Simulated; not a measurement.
Species: SiCl4, charge 0, singlet. SiCl4 (tetrachlorosilane, SMILES Cl[Si](Cl)(Cl)Cl).
B3LYP-D3(BJ)/def2-TZVP minimum from the program:
```
Si
Cl 1 2.0325
Cl 1 2.0325 2 109.47
Cl 1 2.0325 2 109.47 3 120.00
Cl 1 2.0325 2 109.47 3 -120.00
```
Charge 0, spin multiplicity 1.

Wanted: enthalpy of formation at 298 K (by atomisation, with harmonic B3LYP-D3(BJ) thermal terms and the atoms' measured values of the G2/97 table; no spin-orbit terms), in kcal/mol. Open shells are spin-unrestricted; no spin-orbit coupling. CBS(X,Y): correlation extrapolated as X^-3, Hartree-Fock from the larger set. Functionals run without relativity, which enters their misses. Double hybrids freeze cores in their MP2 part. '+ core + X2C': CCSD(T) terms for core correlation (cc-pwCVTZ, 1s frozen past Ne) and scalar relativity (cc-pVTZ-DK).

Measured: -158.4 kcal/mol, -662.7 kJ/mol (G2/97 table in ASE (Curtiss et al.)); atomic spin-orbit terms, which the calculations lack, would raise the computed values.

How far off this value is PBE/def2-TZVPD, in which direction, and which of these levels come nearer: r2SCAN/def2-TZVPD, B3LYP/def2-TZVPD, PBE0/def2-TZVPD, wB97M-V/def2-TZVPD, B2PLYP/def2-TZVPD, CCSD(T)/CBS(cc-pV(T+d)Z,cc-pV(Q+d)Z) + core + X2C?

PBE gives -161.6 kcal/mol, 3.2 kcal/mol below it. Errors of the others: r2SCAN/def2-TZVPD -7.1; B3LYP/def2-TZVPD 19.4; PBE0/def2-TZVPD 0.7; wB97M-V/def2-TZVPD -6.4; B2PLYP/def2-TZVPD 10.3; CCSD(T)/CBS(cc-pV(T+d)Z,cc-pV(Q+d)Z) + core + X2C -5.4 kcal/mol. Nearer than PBE without spin-orbit terms: PBE0/def2-TZVPD. The missing atomic spin-orbit terms, mostly those of the four Cl atoms, would raise all these values alike, by about as much as PBE's miss. They account for much of the CCSD(T) difference, and with them the sign of PBE's miss and the order of the levels can change, so PBE0's closeness here is no sign that it is the better level.
